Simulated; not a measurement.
# High-frequency dielectric constant of zinc-blende CuCl: levels of theory against measurement

Reference value: 3.61 (measured, room temperature, copied from a table, unchecked, long-wavelength limit of the electronic terms of a dispersion formula fitted to measured refractive indices over 0.43-2.5 um; lattice terms left out; as tabulated in Feldman and Horowitz (1969), doi:10.1364/josa.59.001406).

Which of these levels comes closest to the reference?
A. PBE
B. PBEsol
C. LDA

A, PBE

```
level (code)           value  cell (Å³/atom)  difference (%)
---------------  -----------  --------------  --------------
LDA     5.62 ± 0.01           17.65             +56
PBE     5.27 ± 0.01           19.94             +46
PBEsol  5.59 ± 0.02           18.51             +55
```

All these levels miss by at least 46 %, so none is called best. No level tried lands within 20 %. Even the nearest is off by 46 %. All three are local or semi-local functionals, which make the band gap of CuCl far too small, and too small a gap goes with too large an electronic dielectric constant.

The reference has no zero-point or thermal correction, while the calculations are for a static lattice, so the differences are not the levels' errors alone.  A ± on a computed value is a rough bar: the spread of its extrapolation, a floor set from checks against published values, or a statistical error. Each level is taken at its own relaxed cell. The program's density-functional and Hartree–Fock values are scalar-relativistic unless marked +SOC, with PAW data made under PBE.

Differences are worked out from the printed values.
